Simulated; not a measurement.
CdO:
```
CELL_PARAMETERS angstrom
      0.00000     2.38379     2.38379
      2.38379     0.00000     2.38379
      2.38379     2.38379     0.00000
ATOMIC_POSITIONS crystal
  Cd 0.50000 0.50000 0.50000
  O  0.00000 0.00000 0.00000
```

Relaxed with PBE. Special points in fractions of this cell's reciprocal vectors: Γ (0.000, 0.000, 0.000); X (0.500, 0.000, 0.500); U (0.625, 0.250, 0.625); K (0.375, 0.375, 0.750); L (0.500, 0.500, 0.500); W (0.500, 0.250, 0.750).

**Question.** List the band energies nearest the Fermi level at these points for PBE (plane waves, PAW).

**Answer.** In eV from the Fermi level; about four levels below and three above (degenerate sets whole), none deeper than 8.9 eV; … stands for higher levels left out; points with the same levels are listed once.

| k | below | above |
|---|---|---|
| Γ | -1.25 -1.25 -1.25 -0.54 | … |
| X | -5.80 -4.06 -2.16 -2.16 | 3.68 … |
| U | -6.04 -3.23 -2.77 -1.22 | 5.17 … |
| L | -6.18 -6.18 -3.75 -0.05 -0.05 | 4.36 … |
| W | -5.89 -2.84 -2.84 -1.83 | 5.71 … |

Space group Fm-3m (rock salt). The PBE relaxation kept the symmetry of its start. The measured gap is 0.84 eV (lower of two indirect gaps; 0 K or low temperature; 100 K; as given in E. Menéndez-Proupin, G. Gutiérrez, E. Palmero et al., Physical Review B (2004), arXiv:cond-mat/0405700), which this level misses. Scalar-relativistic: spin–orbit coupling is off unless named, which matters more the heavier the elements.

Potentials: the later of the program's two PAW sets.
